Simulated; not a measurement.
# AlH₃+ (doublet): from Hartree-Fock to the top rungs at angle H2–Al1–H3 = 180.0°, aug-cc-pVDZ

How much of the correlation energy of AlH₃+ (doublet) does each wave-function method recover here?

The runs use an electronic-structure code, Gaussian basis; aug-cc-pVDZ, core rule «outside noble gas», up to 5 orbitals frozen.

The runs, in order: UHF; CCSD(T) on ROHF; CCSD(T) on UHF; BCCD(T) on ROHF; CISD; CCSDT(Q) on ROHF; CCSDT(Q) on UHF; CASSCF and MRCISD+Q, 3 electrons in 3 orbitals; CASSCF and NEVPT2, 3 electrons in 3 orbitals; CASSCF and MRCISD+Q, 5 electrons in 7 orbitals; CASSCF and NEVPT2, 5 electrons in 7 orbitals; Full CI.

11 further runs of the same task are left out: 4 for a known fault of the program, 5 that didn't finish, 2 set aside as unsound or not needed.

### Step 1. The geometry

The geometry derives from a PBE0/def2-TZVP stationary point (not a proven minimum). One angle is set to the value named; bond lengths are kept.

4 atoms, charge 1, spin multiplicity 2.

Atoms are counted from 1 here; the program's logs count them from 0.

Bond lengths: Al1–H2 1.560 Å, Al1–H3 1.560 Å. Angles: H2–Al1–H3 180.0°.

In the tables R marks a restricted open-shell determinant and U an unrestricted one; 'pair' is the active space of 3 electrons in 3 orbitals; 'valence' is the active space of 5 electrons in 7 orbitals; energies count from the table's Hartree-Fock row.

### Step 2. UHF

The input, in.yaml:

```yaml
crystal:
  periodic: [false, false, false]
  atoms:
    - {symbol: Al, position_ang: [0.000000, 0.068500, 0.000000]}
    - {symbol: H, position_ang: [0.000000, 0.068497, -1.560382]}
    - {symbol: H, position_ang: [0.000000, 0.068503, 1.560381]}
    - {symbol: H, position_ang: [0.000000, -1.970672, 0.000004]}
basis:
  gaussian: {orbitals: aug-cc-pVDZ}
total_charge: 1
magnetization: {spin_polarized: true, initial_magnetization: 1}
hamiltonian: {xc: hf}
output: {orbitals: {seedname: orbitals}}
```

On the command line:

```sh
> dft run in.yaml --threads 1 --pin off --events-out ev --progress --plain --max-ram 2393MiB
```

What it wrote:

```text
Functional definition: HF
  name "HF"
  cite "Fock, Z. Phys. 61, 126 (1930) doi:10.1007/BF01340294"
  parent pbe
  exchange = exact_x
  correlation = 0
627 factors; their error is unknown
mean field evaluation 1: about -6618.8474 eV, gradient 7.1e0 eV
mean field evaluation 2: about -6619.5881 eV, gradient 2.9e0 eV
mean field evaluation 4: about -6619.7647 eV, gradient 1.9e-1 eV
mean field evaluation 8: about -6620.0095 eV, gradient 3.1e-4 eV
mean field -6620.00951520 eV, -243.2808624798 hartree, gradient 1.6e-5 eV, S^2 0.753177; 0 other end points of the search recorded, 0 dependent functions left out
reference -6620.00951520 eV, -243.2808624798 hartree; 8, 7 occupied and 46, 47 virtual orbitals, 627 factors
Total energy: -6620.00951520 eV, -243.2808624798 hartree
```

Run time: 0.42 s. Hardware: 1 thread of Arm Neoverse N1, shared host.

From the report: ⟨S²⟩ of the determinant 0.753 (pure doublet: 0.75).

### Step 3. CCSD(T) on ROHF

in.yaml, as its differences from that of step 2:

```diff
@@ -10,4 +10,4 @@
 total_charge: 1
-magnetization: {spin_polarized: true, initial_magnetization: 1}
-hamiltonian: {xc: hf}
-output: {orbitals: {seedname: orbitals}}
+magnetization: {spin_polarized: false, initial_magnetization: 1}
+correlation: {method: ccsd_t, electrons: outside_noble_gas}
+output: {forces: true}
```

Launched as before.

What it wrote (excerpt; [...] marks lines left out):

```text
Functional definition: HF
  name "HF"
  cite "Fock, Z. Phys. 61, 126 (1930) doi:10.1007/BF01340294"
  parent pbe
[...]
522 factors; integrals over basis functions are off by at most 6.7e-4 eV
[...]
mean field -6619.99169533 eV, -243.2802076119 hartree, gradient 4.9e-7 eV, S^2 0.750000; 0 other end points of the search recorded, 0 dependent functions left out
5 core orbitals not correlated: weight in the atoms' cores, before any rotation towards them, 1.000 or more for the frozen orbitals, at most 0.000 for the correlated occupied ones
reference -6619.99169533 eV, -243.2802076119 hartree; 3, 2 occupied and 46, 47 virtual orbitals, 522 factors
second order -1.50001611 eV of doubles, -0.01008844 eV of singles
cycle   1  -1.86430001 eV  change   -3.5e-1 eV  update   5.0e-2
[...]
cycle  11  -2.03929112 eV  change   -1.8e-6 eV  update   3.9e-6
perturbative correction -0.02456014 eV, -0.0009025686 hartree
[...]
Total energy: -6622.05554659 eV, -243.3560527467 hartree
Atom 0 at     0.000000     0.068500     0.000000 Å, force     0.000000    -0.164882     0.000000 eV/Å
Atom 1 at     0.000000     0.068497    -1.560382 Å, force     0.000000     0.192251    -0.058033 eV/Å
Atom 2 at     0.000000     0.068503     1.560381 Å, force    -0.000000     0.192251     0.058032 eV/Å
Atom 3 at     0.000000    -1.970672     0.000004 Å, force    -0.000000    -0.219620     0.000000 eV/Å
Dipole moment:     0.000000    -0.075442     0.000000 e Å
```

Run time: 5.5 s. Hardware: 1 thread of Arm Neoverse N1, shared host.

From the report: correlation -2.0639 eV; T1 0.021; largest double amplitude 0.06.

### Step 4. CCSD(T) on UHF

in.yaml, as its differences from that of step 3:

```diff
@@ -10,3 +10,3 @@
 total_charge: 1
-magnetization: {spin_polarized: false, initial_magnetization: 1}
+magnetization: {spin_polarized: true, initial_magnetization: 1}
 correlation: {method: ccsd_t, electrons: outside_noble_gas}
```

The command is unchanged.

What it wrote (excerpt; [...] marks lines left out):

```text
Functional definition: HF
  name "HF"
  cite "Fock, Z. Phys. 61, 126 (1930) doi:10.1007/BF01340294"
  parent pbe
[...]
522 factors; integrals over basis functions are off by at most 6.7e-4 eV
[...]
mean field -6620.00994906 eV, -243.2808784242 hartree, gradient 1.8e-6 eV, S^2 0.753177; 0 other end points of the search recorded, 0 dependent functions left out
5 core orbitals not correlated: weight in the atoms' cores, before any rotation towards them, 1.000 or more for the frozen orbitals, at most 0.000 for the correlated occupied ones
reference -6620.00994906 eV, -243.2808784242 hartree; 3, 2 occupied and 46, 47 virtual orbitals, 522 factors
second order -1.49775583 eV of doubles, -0.00000000 eV of singles
cycle   1  -1.85020285 eV  change   -3.5e-1 eV  update   4.9e-2
[...]
cycle  12  -2.02138704 eV  change    5.6e-7 eV  update   1.7e-6
perturbative correction -0.02435428 eV, -0.0008950033 hartree
[...]
Total energy: -6622.05569039 eV, -243.3560580311 hartree
Atom 0 at     0.000000     0.068500     0.000000 Å, force     0.000000    -0.165313     0.000000 eV/Å
Atom 1 at     0.000000     0.068497    -1.560382 Å, force    -0.000000     0.192192    -0.058292 eV/Å
Atom 2 at     0.000000     0.068503     1.560381 Å, force    -0.000000     0.192192     0.058291 eV/Å
Atom 3 at     0.000000    -1.970672     0.000004 Å, force     0.000000    -0.219071     0.000000 eV/Å
Dipole moment:    -0.000000    -0.075401     0.000000 e Å
```

Run time: 5 s. Hardware: 1 thread of Arm Neoverse N1, shared host.

From the report: ⟨S²⟩ of the determinant 0.753 (pure doublet: 0.75); correlation -2.0457 eV; T1 0.015; largest double amplitude 0.06.

### Step 5. BCCD(T) on ROHF

in.yaml, as its differences from that of step 4:

```diff
@@ -10,4 +10,3 @@
 total_charge: 1
-magnetization: {spin_polarized: true, initial_magnetization: 1}
-correlation: {method: ccsd_t, electrons: outside_noble_gas}
-output: {forces: true}
+magnetization: {spin_polarized: false, initial_magnetization: 1}
+correlation: {method: bccd_t, electrons: outside_noble_gas}
```

Launched as before.

What it wrote (excerpt; [...] marks lines left out):

```text
Functional definition: HF
  name "HF"
  cite "Fock, Z. Phys. 61, 126 (1930) doi:10.1007/BF01340294"
  parent pbe
[...]
522 factors; integrals over basis functions are off by at most 6.7e-4 eV
[...]
mean field -6619.99169533 eV, -243.2802076119 hartree, gradient 4.9e-7 eV, S^2 0.750000; 0 other end points of the search recorded, 0 dependent functions left out
5 core orbitals not correlated: weight in the atoms' cores, before any rotation towards them, 1.000 or more for the frozen orbitals, at most 0.000 for the correlated occupied ones
reference -6619.99169533 eV, -243.2802076119 hartree; 3, 2 occupied and 46, 47 virtual orbitals, 522 factors
second order -1.50001611 eV of doubles, -0.01008844 eV of singles
cycle   1  -1.87104812 eV  change   -3.6e-1 eV  update   5.0e-2
[...]
cycle  11  -2.03926091 eV  change   -2.4e-6 eV  update   4.0e-6
perturbative correction -0.02519318 eV, -0.0009258322 hartree
Total energy: -6622.05614942 eV, -243.3560749004 hartree
```

Wall time 2.5 s (1 thread of Arm Neoverse N1, shared host).

From the report: correlation -2.0645 eV; largest double amplitude 0.06.

### Step 6. CISD

in.yaml, as its differences from that of step 5:

```diff
@@ -11,2 +11,2 @@
 magnetization: {spin_polarized: false, initial_magnetization: 1}
-correlation: {method: bccd_t, electrons: outside_noble_gas}
+correlation: {active_space: {ras: {orbitals: [2, 1, 46], electrons: 5, max_holes: 2, max_particles: 2}, fixed_orbitals: true}}
```

The command is unchanged.

What it wrote:

```text
Functional definition: HF
  name "HF"
  cite "Fock, Z. Phys. 61, 126 (1930) doi:10.1007/BF01340294"
  parent pbe
  exchange = exact_x
  correlation = 0
522 factors; integrals over basis functions are off by at most 6.7e-4 eV
mean field evaluation 1: about -6619.0386 eV, gradient 8.3e0 eV
mean field evaluation 2: about -6619.0380 eV, gradient 8.3e0 eV
mean field evaluation 4: about -6619.9894 eV, gradient 5.9e-1 eV
mean field evaluation 8: about -6619.9917 eV, gradient 2.4e-4 eV
mean field -6619.99169533 eV, -243.2802076119 hartree, gradient 4.9e-7 eV, S^2 0.750000; 0 other end points of the search recorded, 0 dependent functions left out
reference -6619.99169533 eV, -243.2802076119 hartree; 8, 7 occupied and 46, 47 virtual orbitals, 522 factors
state -6621.98779980 eV, -243.3535630981 hartree
Total energy: -6621.98779980 eV, -243.3535630981 hartree
```

Run time: 1.8 s. Hardware: 1 thread of Arm Neoverse N1, shared host.

From the report: 6,976 determinants.

### Step 7. CCSDT(Q) on ROHF

in.yaml, as its differences from that of step 6:

```diff
@@ -11,2 +11,2 @@
 magnetization: {spin_polarized: false, initial_magnetization: 1}
-correlation: {active_space: {ras: {orbitals: [2, 1, 46], electrons: 5, max_holes: 2, max_particles: 2}, fixed_orbitals: true}}
+correlation: {method: ccsdt_q, electrons: outside_noble_gas}
```

Launched as before.

What it wrote (excerpt; [...] marks lines left out):

```text
Functional definition: HF
  name "HF"
  cite "Fock, Z. Phys. 61, 126 (1930) doi:10.1007/BF01340294"
  parent pbe
[...]
916 factors; integrals over basis functions are off by at most 2.6e-7 eV
[...]
mean field -6619.99171641 eV, -243.2802083864 hartree, gradient 4.9e-7 eV, S^2 0.750000; 0 other end points of the search recorded, 0 dependent functions left out
5 core orbitals not correlated: weight in the atoms' cores, before any rotation towards them, 1.000 or more for the frozen orbitals, at most 0.000 for the correlated occupied ones
reference -6619.99171641 eV, -243.2802083864 hartree; 3, 2 occupied and 46, 47 virtual orbitals, 916 factors
second order -1.50002067 eV of doubles, -0.01008842 eV of singles
cycle   1  -1.86429298 eV  change   -3.5e-1 eV  update   5.1e-2
[...]
cycle  15  -2.07469519 eV  change   -1.9e-7 eV  update   3.5e-7
perturbative correction -0.00069122 eV, -0.0000254019 hartree
Total energy: -6622.06710282 eV, -243.3564774304 hartree
```

Wall time 27 s (1 thread of Arm Neoverse N1, shared host); peak memory 0.31 GiB.

From the report: correlation -2.0754 eV; T1 0.022; largest double amplitude 0.06.

### Step 8. CCSDT(Q) on UHF

in.yaml, as its differences from that of step 7:

```diff
@@ -10,3 +10,3 @@
 total_charge: 1
-magnetization: {spin_polarized: false, initial_magnetization: 1}
+magnetization: {spin_polarized: true, initial_magnetization: 1}
 correlation: {method: ccsdt_q, electrons: outside_noble_gas}
```

Launched as before.

What it wrote (excerpt; [...] marks lines left out):

```text
Functional definition: HF
  name "HF"
  cite "Fock, Z. Phys. 61, 126 (1930) doi:10.1007/BF01340294"
  parent pbe
[...]
916 factors; integrals over basis functions are off by at most 2.6e-7 eV
[...]
mean field -6620.00997007 eV, -243.2808791960 hartree, gradient 1.8e-6 eV, S^2 0.753177; 0 other end points of the search recorded, 0 dependent functions left out
5 core orbitals not correlated: weight in the atoms' cores, before any rotation towards them, 1.000 or more for the frozen orbitals, at most 0.000 for the correlated occupied ones
reference -6620.00997007 eV, -243.2808791960 hartree; 3, 2 occupied and 46, 47 virtual orbitals, 916 factors
second order -1.49776040 eV of doubles, -0.00000000 eV of singles
cycle   1  -1.85019594 eV  change   -3.5e-1 eV  update   5.1e-2
[...]
cycle  15  -2.05647714 eV  change   -1.1e-7 eV  update   3.4e-7
perturbative correction -0.00068153 eV, -0.0000250459 hartree
Total energy: -6622.06712874 eV, -243.3564783830 hartree
```

Run time: 26 s. Hardware: 1 thread of Arm Neoverse N1, shared host; peak memory 0.3 GiB.

From the report: ⟨S²⟩ of the determinant 0.753 (pure doublet: 0.75); correlation -2.0572 eV; T1 0.016; largest double amplitude 0.06.

### Step 9. CASSCF and MRCISD+Q, 3 electrons in 3 orbitals

in.yaml, as its differences from that of step 8:

```diff
@@ -10,3 +10,3 @@
 total_charge: 1
-magnetization: {spin_polarized: true, initial_magnetization: 1}
-correlation: {method: ccsdt_q, electrons: outside_noble_gas}
+magnetization: {spin_polarized: false, initial_magnetization: 1}
+correlation: {method: fic_mrcisd_q, electrons: outside_noble_gas, active_space: {window: {electrons: 3, orbitals: 3}}}
```

Launched as before.

What it wrote (excerpt; [...] marks lines left out):

```text
Functional definition: HF
  name "HF"
  cite "Fock, Z. Phys. 61, 126 (1930) doi:10.1007/BF01340294"
  parent pbe
[...]
522 factors; integrals over basis functions are off by at most 6.7e-4 eV
[...]
mean field -6619.99169533 eV, -243.2802076119 hartree, gradient 4.9e-7 eV, S^2 0.750000; 0 other end points of the search recorded, 0 dependent functions left out
reference -6619.99169533 eV, -243.2802076119 hartree; 8, 7 occupied and 46, 47 virtual orbitals, 522 factors
state -6620.42733770 eV, -243.2962171738 hartree
contracted CI cycle   1: correlation 0.00000000 eV, 0.0000000000 hartree, residual 8.91e0 eV
contracted CI cycle   2: correlation -1.49320641 eV, -0.0548743233 hartree, residual 1.90e0 eV
contracted CI cycle   3: correlation -1.56921009 eV, -0.0576674073 hartree, residual 7.10e-1 eV
contracted CI cycle   4: correlation -1.58155102 eV, -0.0581209281 hartree, residual 3.01e-1 eV
contracted CI cycle   5: correlation -1.58410370 eV, -0.0582147374 hartree, residual 1.19e-1 eV
contracted CI cycle   6: correlation -1.58446564 eV, -0.0582280384 hartree, residual 5.44e-2 eV
contracted CI cycle   7: correlation -1.58452426 eV, -0.0582301924 hartree, residual 1.98e-2 eV
contracted CI cycle   8: correlation -1.58453286 eV, -0.0582305085 hartree, residual 7.53e-3 eV
contracted CI cycle   9: correlation -1.58453424 eV, -0.0582305593 hartree, residual 3.05e-3 eV
contracted CI cycle  10: correlation -1.58453449 eV, -0.0582305686 hartree, residual 1.46e-3 eV
contracted CI cycle  11: correlation -1.58453455 eV, -0.0582305705 hartree, residual 5.72e-4 eV
state -6620.42733770 eV, -243.2962171738 hartree; corrected -6622.08304146 eV, -243.3570631646 hartree
Total energy: -6622.08304146 eV, -243.3570631646 hartree
```

Run time: 2.5 s. Hardware: 1 thread of Arm Neoverse N1, shared host.

From the report: 9 determinants; active occupations 1.97, 1.00, 0.03.

[end of part 1 of 2]
